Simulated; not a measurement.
# CHAl (triplet): correlated methods under varied settings at distance Al1–C2 = 1.916 Å

What do other methods and options give for CHAl (triplet) at this geometry, and how long do they take?

The runs use an electronic-structure code, Gaussian basis; the settings change from run to run.

18 further runs of the same task are left out: 14 that didn't finish, 4 set aside as unsound or not needed.

## 1. What is computed

The geometry derives from a PBE0/def2-TZVP stationary point (not a proven minimum). One bond is set to the value named and the two fragments are kept rigid.

3 atoms, charge 0, spin multiplicity 3.

Atoms are counted from 1 here; the program's logs count them from 0.

Bond lengths: Al1–C2 1.916 Å, Al1–H3 1.601 Å. Angles: C2–Al1–H3 180.0°.

## 2. NEVPT2(4,4)/6-31G

File in.yaml:

```yaml
crystal:
  periodic: [false, false, false]
  atoms:
    - {symbol: Al, position_ang: [0.000000, 0.000000, 0.105100]}
    - {symbol: C, position_ang: [0.000000, 0.000000, -1.811100]}
    - {symbol: H, position_ang: [0.000000, 0.000000, 1.706000]}
basis:
  gaussian: {orbitals: 6-31G}
magnetization: {spin_polarized: false, initial_magnetization: 2}
correlation: {method: sc_nevpt2, electrons: outside_noble_gas, active_space: {window: {electrons: 4, orbitals: 4}}}
scf: {lower_state_search: full}
```

On the command line:

```
$ dft run in.yaml --threads 1 --pin off --events-out ev --progress --plain --max-ram 2393MiB
```

The log of the run:

```text
Functional definition: HF
  name "HF"
  cite "Fock, Z. Phys. 61, 126 (1930) doi:10.1007/BF01340294"
  parent pbe
  exchange = exact_x
  correlation = 0
297 factors; integrals over basis functions are off by at most 1.3e-4 eV
mean field evaluation 1: about -7621.8218 eV, gradient 1.1e1 eV
mean field evaluation 2: about -7621.8236 eV, gradient 1.1e1 eV
mean field evaluation 4: about -7622.3100 eV, gradient 3.5e0 eV
mean field evaluation 8: about -7622.3624 eV, gradient 1.2e-1 eV
mean field evaluation 16: about -7621.5979 eV, gradient 2.5e-1 eV
mean field evaluation 32: about -7622.3626 eV, gradient 9.1e-2 eV
mean field evaluation 64: about -7578.9496 eV, gradient 7.8e1 eV
mean field evaluation 96: about -7622.2272 eV, gradient 4.9e0 eV
mean field evaluation 128: about -7622.3627 eV, gradient 1.9e-3 eV
mean field evaluation 160: about -7619.3224 eV, gradient 3.0e-3 eV
mean field -7622.36272449 eV, -280.1166635021 hartree, gradient 4.2e-6 eV, S^2 2.000000; 13 other end points of the search recorded, 0 dependent functions left out
reference -7622.36272449 eV, -280.1166635021 hartree; 11, 9 occupied and 13, 15 virtual orbitals, 297 factors
state -7622.95885787 eV, -280.1385709995 hartree
state -7622.95885787 eV, -280.1385709995 hartree; corrected -7624.77298039 eV, -280.2052387727 hartree
Total energy: -7624.77298039 eV, -280.2052387727 hartree
```

Run time: 0.93 s. Hardware: 1 thread of Arm Neoverse V2, shared host.

From the report: 36 determinants; active occupations 1.83, 1.00, 1.00, 0.17.

## 3. CASSCF(4,4)/6-31G

Edit in.yaml of step 2 so:

```diff
@@ -9,3 +9,4 @@
 magnetization: {spin_polarized: false, initial_magnetization: 2}
-correlation: {method: sc_nevpt2, electrons: outside_noble_gas, active_space: {window: {electrons: 4, orbitals: 4}}}
-scf: {lower_state_search: full}
+correlation: {active_space: {window: {electrons: 4, orbitals: 4}}}
+accuracy: high
+output: {forces: true}
```

Launched as before.

The log of the run:

```text
Functional definition: HF
  name "HF"
  cite "Fock, Z. Phys. 61, 126 (1930) doi:10.1007/BF01340294"
  parent pbe
  exchange = exact_x
  correlation = 0
524 factors; integrals over basis functions are off by at most 2.8e-9 eV
mean field evaluation 1: about -7621.8211 eV, gradient 1.1e1 eV
mean field evaluation 2: about -7621.8234 eV, gradient 1.1e1 eV
mean field evaluation 4: about -7622.3101 eV, gradient 3.5e0 eV
mean field evaluation 8: about -7622.3625 eV, gradient 1.2e-1 eV
mean field evaluation 16: about -7621.4999 eV, gradient 2.9e0 eV
mean field evaluation 32: about -7622.3523 eV, gradient 3.7e-1 eV
mean field -7622.36282755 eV, -280.1166672893 hartree, gradient 4.7e-8 eV, S^2 2.000000; 7 other end points of the search recorded, 0 dependent functions left out
reference -7622.36282755 eV, -280.1166672893 hartree; 11, 9 occupied and 13, 15 virtual orbitals, 524 factors
state -7622.95902747 eV, -280.1385772324 hartree
the calculation of the forces begins
WARN: the results are in doubt because the forces break the atoms' symmetry
Total energy: -7622.95902747 eV, -280.1385772324 hartree
Atom 0 at     0.000000     0.000000     0.105100 Å, force     1.043912    -1.605557     0.418421 eV/Å
Atom 1 at     0.000000     0.000000    -1.811100 Å, force    -0.475164     0.730811    -0.486818 eV/Å
Atom 2 at     0.000000     0.000000     1.706000 Å, force    -0.568748     0.874746     0.068397 eV/Å
Dipole moment:    -0.132104     0.203179     0.551629 e Å
In doubt: the forces break the atoms' symmetry
```

Wall time 1.3 s (1 thread of Arm Neoverse V2, shared host).

From the report: 36 determinants; active occupations 1.83, 1.00, 1.00, 0.17. Mind the lines of doubt at the end of the log.

## 4. CISD/6-31G

Edit in.yaml of step 3 so:

```diff
@@ -9,3 +9,4 @@
 magnetization: {spin_polarized: false, initial_magnetization: 2}
-correlation: {active_space: {window: {electrons: 4, orbitals: 4}}}
+hamiltonian: {pseudopotentials: {relativity: scalar}}
+correlation: {active_space: {ras: {orbitals: [3, 2, 13], electrons: 8, max_holes: 2, max_particles: 2}, fixed_orbitals: true}}
 accuracy: high
```

Same command.

The log of the run:

```text
Functional definition: HF
  name "HF"
  cite "Fock, Z. Phys. 61, 126 (1930) doi:10.1007/BF01340294"
  parent pbe
  exchange = exact_x
  correlation = 0
524 factors; integrals over basis functions are off by at most 2.8e-9 eV
mean field evaluation 1: about -7633.0051 eV, gradient 1.1e1 eV
mean field evaluation 2: about -7633.0073 eV, gradient 1.1e1 eV
mean field evaluation 4: about -7633.4919 eV, gradient 3.5e0 eV
mean field evaluation 8: about -7633.5447 eV, gradient 1.3e-1 eV
mean field evaluation 16: about -7632.6632 eV, gradient 2.9e0 eV
mean field evaluation 32: about -7633.5346 eV, gradient 3.7e-1 eV
mean field -7633.54508266 eV, -280.5276075850 hartree, gradient 4.8e-8 eV, S^2 2.000000; 7 other end points of the search recorded, 0 dependent functions left out
reference -7633.54508266 eV, -280.5276075850 hartree; 11, 9 occupied and 13, 15 virtual orbitals, 524 factors
state -7636.59681950 eV, -280.6397568455 hartree
the calculation of the forces begins
mean field evaluation 64: about -7633.5451 eV, gradient 4.8e-8 eV
Total energy: -7636.59681950 eV, -280.6397568455 hartree
Relativity: scalar
Atom 0 at     0.000000     0.000000     0.105100 Å, force    -0.000000    -0.000000     0.875118 eV/Å
Atom 1 at     0.000000     0.000000    -1.811100 Å, force     0.000000     0.000000    -1.290204 eV/Å
Atom 2 at     0.000000     0.000000     1.706000 Å, force     0.000000     0.000000     0.415085 eV/Å
Dipole moment:     0.000000     0.000000     0.628445 e Å
```

Run time: 1.1 s. Hardware: 1 thread of Arm Neoverse V2, shared host.

From the report: 3,908 determinants.

## 5. NEVPT2(4,7)/def2-mTZVP

File in.yaml:

```yaml
crystal:
  periodic: [false, false, false]
  atoms:
    - {symbol: Al, position_ang: [0.000000, 0.000000, 0.105100]}
    - {symbol: C, position_ang: [0.000000, 0.000000, -1.811100]}
    - {symbol: H, position_ang: [0.000000, 0.000000, 1.706000]}
basis:
  gaussian: {orbitals: def2-mTZVP, point_charges: [{charge: -1.00, position_ang: [3.066, -0.479, -0.437]}]}
magnetization: {spin_polarized: false, initial_magnetization: 2}
hamiltonian: {pseudopotentials: {relativity: none}}
correlation: {method: sc_nevpt2, electrons: outside_noble_gas, active_space: {window: {electrons: 4, orbitals: 7}, states: [{multiplicity: 3, weights: [1, 1]}], root: 0}}
accuracy: high
scf: {lower_state_search: light}
```

Launched as before.

The log of the run:

```text
Functional definition: HF
  name "HF"
  cite "Fock, Z. Phys. 61, 126 (1930) doi:10.1007/BF01340294"
  parent pbe
  exchange = exact_x
  correlation = 0
767 factors; integrals over basis functions are off by at most 3.2e-9 eV
mean field evaluation 1: about -7623.7112 eV, gradient 1.4e1 eV
mean field evaluation 2: about -7623.7569 eV, gradient 1.5e1 eV
mean field evaluation 4: about -7624.6277 eV, gradient 4.2e0 eV
mean field evaluation 8: about -7624.7042 eV, gradient 3.7e-1 eV
mean field evaluation 16: about -7624.7071 eV, gradient 1.7e-6 eV
mean field evaluation 32: about -7620.7039 eV, gradient 1.9e1 eV
mean field -7624.70714673 eV, -280.2028194301 hartree, gradient 3.5e-8 eV, S^2 2.000000; 6 other end points of the search recorded, 0 dependent functions left out
reference -7624.70714673 eV, -280.2028194301 hartree; 11, 9 occupied and 33, 35 virtual orbitals, 767 factors
state -7626.09516498 eV, -280.2538281600 hartree
state -7625.26875820 eV, -280.2234582711 hartree
state -7626.09516498 eV, -280.2538281600 hartree; corrected -7628.74904852 eV, -280.3513565812 hartree
state -7625.26875820 eV, -280.2234582711 hartree; corrected -7627.95856268 eV, -280.3223067623 hartree
Total energy: -7628.74904852 eV, -280.3513565812 hartree
```

Wall time 3.1 s (1 thread of Arm Neoverse V2, shared host).

From the report: 441 determinants; active occupations (of the averaged states) 1.44, 1.39, 0.98, 0.11, 0.06, 0.02, 0.00.

## 6. CISD/cc-pVDZ

File in.yaml:

```yaml
crystal:
  periodic: [false, false, false]
  atoms:
    - {symbol: Al, position_ang: [0.000000, 0.000000, 0.105100]}
    - {symbol: C, position_ang: [0.000000, 0.000000, -1.811100]}
    - {symbol: H, position_ang: [0.000000, 0.000000, 1.706000]}
basis:
  gaussian: {orbitals: cc-pVDZ}
magnetization: {spin_polarized: false, initial_magnetization: 2}
correlation: {active_space: {ras: {orbitals: [3, 2, 26], electrons: 8, max_holes: 2, max_particles: 2}, fixed_orbitals: true}}
```

Launched as before.

The log of the run:

```text
Functional definition: HF
  name "HF"
  cite "Fock, Z. Phys. 61, 126 (1930) doi:10.1007/BF01340294"
  parent pbe
  exchange = exact_x
  correlation = 0
357 factors; integrals over basis functions are off by at most 9.9e-4 eV
mean field evaluation 1: about -7623.0907 eV, gradient 1.2e1 eV
mean field evaluation 2: about -7623.0921 eV, gradient 1.2e1 eV
mean field evaluation 4: about -7623.7492 eV, gradient 3.4e0 eV
mean field evaluation 8: about -7623.7984 eV, gradient 8.3e-5 eV
mean field evaluation 16: about -7623.6720 eV, gradient 2.2e0 eV
mean field evaluation 32: about -7622.8160 eV, gradient 2.4e-1 eV
mean field -7623.79844138 eV, -280.1694251247 hartree, gradient 2.2e-6 eV, S^2 2.000000; 5 other end points of the search recorded, 0 dependent functions left out
reference -7623.79844138 eV, -280.1694251247 hartree; 11, 9 occupied and 26, 28 virtual orbitals, 357 factors
state -7628.36562605 eV, -280.3372660654 hartree
Total energy: -7628.36562605 eV, -280.3372660654 hartree
```

Wall time 1.1 s (1 thread of Arm Neoverse V2, shared host).

From the report: 14,768 determinants.

## 7. CCSD on UHF/6-31G

File in.yaml:

```yaml
crystal:
  periodic: [false, false, false]
  atoms:
    - {symbol: Al, position_ang: [0.000000, 0.000000, 0.105100]}
    - {symbol: C, position_ang: [0.000000, 0.000000, -1.811100]}
    - {symbol: H, position_ang: [0.000000, 0.000000, 1.706000]}
basis:
  gaussian: {orbitals: 6-31G}
magnetization: {spin_polarized: true, initial_magnetization: 2}
correlation: {method: ccsd, electrons: valence}
scf: {lower_state_search: light}
```

The command is unchanged.

The log of the run:

```text
Functional definition: HF
  name "HF"
  cite "Fock, Z. Phys. 61, 126 (1930) doi:10.1007/BF01340294"
  parent pbe
  exchange = exact_x
  correlation = 0
297 factors; integrals over basis functions are off by at most 1.3e-4 eV
mean field evaluation 1: about -7621.6333 eV, gradient 9.6e0 eV
mean field evaluation 2: about -7621.6352 eV, gradient 9.6e0 eV
mean field evaluation 4: about -7622.3950 eV, gradient 1.2e0 eV
mean field evaluation 8: about -7622.4249 eV, gradient 7.3e-3 eV
mean field evaluation 16: about -7622.3918 eV, gradient 1.2e0 eV
mean field evaluation 32: about -7622.4249 eV, gradient 8.2e-4 eV
mean field evaluation 64: about -7622.6778 eV, gradient 3.7e-6 eV
mean field evaluation 96: about -7620.1567 eV, gradient 1.0e0 eV
mean field evaluation 128: about -7622.6756 eV, gradient 1.4e-1 eV
mean field evaluation 160: about -7619.8566 eV, gradient 1.6e1 eV
mean field evaluation 192: about -7622.4970 eV, gradient 3.5e-1 eV
mean field evaluation 224: about -7622.6887 eV, gradient 4.2e-1 eV
mean field evaluation 256: about -7619.2655 eV, gradient 3.3e0 eV
mean field evaluation 288: about -7622.4248 eV, gradient 6.8e-2 eV
mean field evaluation 320: about -7619.5928 eV, gradient 7.9e-4 eV
mean field evaluation 352: about -7622.3520 eV, gradient 1.6e0 eV
mean field evaluation 384: about -7620.3718 eV, gradient 1.4e-2 eV
mean field evaluation 416: about -7619.8128 eV, gradient 4.7e-1 eV
mean field evaluation 448: about -7613.7699 eV, gradient 1.1e1 eV
mean field evaluation 480: about -7619.4501 eV, gradient 1.0e-2 eV
mean field evaluation 512: about -7619.4501 eV, gradient 4.6e-4 eV
mean field evaluation 544: about -7618.2473 eV, gradient 2.6e0 eV
mean field evaluation 576: about -7622.6777 eV, gradient 4.1e-2 eV
mean field evaluation 608: about -7619.3664 eV, gradient 2.2e0 eV
mean field evaluation 640: about -7619.8194 eV, gradient 1.1e-2 eV
mean field evaluation 672: about -7620.4486 eV, gradient 8.0e0 eV
mean field evaluation 704: about -7620.0011 eV, gradient 3.3e-3 eV
mean field evaluation 736: about -7620.0011 eV, gradient 8.8e-6 eV
mean field evaluation 768: about -7622.2978 eV, gradient 7.8e-1 eV
mean field evaluation 800: about -7621.4458 eV, gradient 7.1e-1 eV
mean field evaluation 832: about -7622.4249 eV, gradient 1.1e-6 eV
mean field -7622.67778810 eV, -280.1282418762 hartree, gradient 3.7e-6 eV, S^2 2.739163; 20 other end points of the search recorded, 0 dependent functions left out
determinant -7622.67778810 eV, -280.1282418762 hartree, with singles and doubles -7625.24551839 eV, -280.2226042238 hartree
determinant -7622.42491549 eV, -280.1189489790 hartree, with singles and doubles -7625.56482871 eV, -280.2343386615 hartree
determinant -7622.41970598 eV, -280.1187575330 hartree, with singles and doubles -7625.54911335 eV, -280.2337611329 hartree
determinant -7620.37181922 eV, -280.0434990826 hartree, with singles and doubles -7622.70118644 eV, -280.1291017494 hartree
determinant -7620.00111796 eV, -280.0298760626 hartree, with singles and doubles -7622.46078585 eV, -280.1202671906 hartree
determinant -7619.81937459 eV, -280.0231971171 hartree, with singles and doubles -7622.41906836 eV, -280.1187341010 hartree
determinant -7619.80992442 eV, -280.0228498299 hartree, with singles and doubles -7622.40939096 eV, -280.1183784632 hartree
determinant -7619.59281238 eV, -280.0148711093 hartree, with singles and doubles -7622.54281611 eV, -280.1232817468 hartree
determinant -7619.45014011 eV, -280.0096280003 hartree, with singles and doubles -7622.25483417 eV, -280.1126986059 hartree
determinant -7619.24038340 eV, -280.0019195832 hartree, with singles and doubles -7622.64388883 eV, -280.1269961008 hartree
determinant -7622.67778810 eV, -280.1282418762 hartree, with singles and doubles -7625.29543551 eV, -280.2244386442 hartree
determinant -7622.42491549 eV, -280.1189489790 hartree, with singles and doubles -7625.57257839 eV, -280.2346234569 hartree
determinant -7622.41970598 eV, -280.1187575330 hartree, with singles and doubles -7625.57273073 eV, -280.2346290555 hartree
6 core orbitals not correlated: weight in the atoms' cores, before any rotation towards them, 1.000 or more for the frozen orbitals, at most 0.000 for the correlated occupied ones
reference -7622.42491549 eV, -280.1189489790 hartree; 5, 3 occupied and 13, 15 virtual orbitals, 297 factors
second order -2.35757777 eV of doubles, -0.00000000 eV of singles
cycle   1  -3.14766386 eV  change   -9.7e-7 eV  update   2.4e-6
WARN: the results are in doubt because among natural orbitals full CI differs from the method by -0.145 eV
Total energy: -7625.57257935 eV, -280.2346234925 hartree
In doubt: among natural orbitals full CI differs from the method by -0.145 eV
```

It took 1.9 s on 1 thread of Arm Neoverse V2, shared host.

From the report: ⟨S²⟩ of the determinant 2.111 (pure triplet: 2.00); correlation -3.1477 eV; T1 0.064; largest double amplitude 0.08. The program marks this result as in doubt; its last lines say why.

## 8. CCSD on UHF/cc-pVDZ

Edit in.yaml of step 7 so:

```diff
@@ -7,5 +7,4 @@
 basis:
-  gaussian: {orbitals: 6-31G}
+  gaussian: {orbitals: cc-pVDZ}
 magnetization: {spin_polarized: true, initial_magnetization: 2}
 correlation: {method: ccsd, electrons: valence}
-scf: {lower_state_search: light}
```

The command is unchanged.

The log of the run:

```text
Functional definition: HF
  name "HF"
  cite "Fock, Z. Phys. 61, 126 (1930) doi:10.1007/BF01340294"
  parent pbe
  exchange = exact_x
  correlation = 0
357 factors; integrals over basis functions are off by at most 9.9e-4 eV
mean field evaluation 1: about -7622.9187 eV, gradient 1.1e1 eV
mean field evaluation 2: about -7622.9200 eV, gradient 1.1e1 eV
mean field evaluation 4: about -7623.8576 eV, gradient 1.5e0 eV
mean field evaluation 8: about -7623.8839 eV, gradient 2.0e-3 eV
mean field evaluation 16: about -7623.8556 eV, gradient 1.5e0 eV
mean field evaluation 32: about -7623.8839 eV, gradient 5.3e-5 eV
mean field evaluation 64: about -7623.6667 eV, gradient 1.9e-6 eV
mean field evaluation 96: about -7623.6676 eV, gradient 1.3e-2 eV
mean field evaluation 128: about -7623.0146 eV, gradient 6.2e0 eV
mean field evaluation 160: about -7623.4806 eV, gradient 2.5e0 eV
mean field evaluation 192: about -7615.8571 eV, gradient 3.4e0 eV
mean field evaluation 224: about -7614.7125 eV, gradient 9.6e0 eV
mean field evaluation 256: about -7621.1591 eV, gradient 1.3e-2 eV
mean field evaluation 288: about -7621.2780 eV, gradient 4.7e-2 eV
mean field evaluation 320: about -7622.7970 eV, gradient 2.5e-1 eV
mean field evaluation 352: about -7622.7880 eV, gradient 3.5e-1 eV
mean field evaluation 384: about -7622.7860 eV, gradient 1.7e-1 eV
mean field evaluation 416: about -7620.5267 eV, gradient 4.5e0 eV
mean field evaluation 448: about -7619.8122 eV, gradient 3.2e-2 eV
mean field evaluation 480: about -7623.0610 eV, gradient 1.7e0 eV
mean field evaluation 512: about -7620.9244 eV, gradient 2.3e-2 eV
mean field evaluation 544: about -7621.1202 eV, gradient 2.8e-1 eV
mean field evaluation 576: about -7623.4859 eV, gradient 2.1e0 eV
mean field evaluation 608: about -7621.2274 eV, gradient 1.4e0 eV
mean field evaluation 640: about -7623.7503 eV, gradient 5.9e-1 eV
mean field evaluation 672: about -7623.7601 eV, gradient 1.9e-1 eV
mean field evaluation 704: about -7623.7598 eV, gradient 1.8e-1 eV
mean field evaluation 736: about -7623.8116 eV, gradient 2.2e-1 eV
mean field evaluation 768: about -7623.7865 eV, gradient 2.0e-1 eV
mean field evaluation 800: about -7620.9244 eV, gradient 9.3e-4 eV
mean field -7623.88391644 eV, -280.1725662751 hartree, gradient 1.6e-6 eV, S^2 2.008600; 19 other end points of the search recorded, 0 dependent functions left out
determinant -7623.88391644 eV, -280.1725662751 hartree, with singles and doubles -7628.64474420 eV, -280.3475234683 hartree
determinant -7623.66670332 eV, -280.1645838403 hartree, with singles and doubles -7627.86518715 eV, -280.3188752749 hartree
determinant -7621.39501122 eV, -280.0811006953 hartree, with singles and doubles -7625.40855313 eV, -280.2285956400 hartree
determinant -7621.27808683 eV, -280.0768038032 hartree, with singles and doubles -7625.31203004 eV, -280.2250484817 hartree
determinant -7621.15912059 eV, -280.0724318743 hartree, with singles and doubles -7625.38312717 eV, -280.2276612530 hartree
determinant -7621.12272746 eV, -280.0710944515 hartree, with singles and doubles -7625.38469156 eV, -280.2277187433 hartree
determinant -7620.92443533 eV, -280.0638073503 hartree, with singles and doubles -7625.35896228 eV, -280.2267732098 hartree
determinant -7619.80340166 eV, -280.0226101229 hartree, with singles and doubles -7624.29322311 eV, -280.1876080177 hartree
6 core orbitals not correlated: weight in the atoms' cores, before any rotation towards them, 1.000 or more for the frozen orbitals, at most 0.000 for the correlated occupied ones
reference -7623.88391644 eV, -280.1725662751 hartree; 5, 3 occupied and 26, 28 virtual orbitals, 357 factors
second order -3.93714873 eV of doubles, -0.00000000 eV of singles
cycle   1  -4.76135631 eV  change   -5.3e-4 eV  update   1.4e-3
cycle   2  -4.76154601 eV  change   -1.9e-4 eV  update   9.5e-4
cycle   3  -4.76174735 eV  change   -2.0e-4 eV  update   5.3e-4
cycle   4  -4.76172043 eV  change    2.7e-5 eV  update   1.7e-4
cycle   5  -4.76191122 eV  change   -1.9e-4 eV  update   8.7e-5
cycle   6  -4.76202439 eV  change   -1.1e-4 eV  update   4.8e-5
cycle   7  -4.76199551 eV  change    2.9e-5 eV  update   2.7e-5
cycle   8  -4.76196691 eV  change    2.9e-5 eV  update   1.0e-5
cycle   9  -4.76196620 eV  change    7.2e-7 eV  update   3.3e-6
Total energy: -7628.64588264 eV, -280.3475653050 hartree
```

It took 4.1 s on 1 thread of Arm Neoverse V2, shared host.

From the report: ⟨S²⟩ of the determinant 2.009 (pure triplet: 2.00); correlation -4.7620 eV; T1 0.036; largest double amplitude 0.08.

(Part 1 of 2 ends here.)
